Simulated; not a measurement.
With r²SCAN in a plane-wave PAW code, ZnGa₂Te₄ in the tetragonal phase (I-4; Zn on 2a, Ga on 2b, Ga on 2d, Te on 8g) relaxes to a = 6.017 Å, c = 11.901 Å. Zn has 4 nearest neighbours from 2.66 Å (tetrahedral); Ga on 2b has 4 nearest neighbours from 2.64 Å (tetrahedral); Ga on 2d has 4 nearest neighbours from 2.64 Å (tetrahedral); Te has 3 nearest neighbours from 2.64 Å (trigonal pyramidal). Against the elements it lies at -0.47 eV/atom, with no fitted shifts.

It is gapped at this level: 1.49 eV (indirect). The valence maximum lies at Γ and the conduction minimum at M.

Measured, for comparison: gap (eV) 1.35 [temperature not stated; phase assumed; as given in Sangtae Kim, Miso Lee, Changho Hong et al., Scientific Data (2020), doi:10.1038/s41597-020-00723-8] against 1.49 (no spin–orbit coupling). The calculation is for a static lattice.

The workflow started from a Materials Project entry (that database holds measured and hypothetical structures alike); the Crystallography Open Database copy checked does not list it. Its standing as an ambient phase is unchecked. The r²SCAN relaxation kept the symmetry of its start; whether a distortion lowers the energy is not shown. The references are the lowest solids computed at this level, not always the standard phases. Spin–orbit coupling is left out wherever it is not named.

Potentials: the later of the program's two PAW sets.
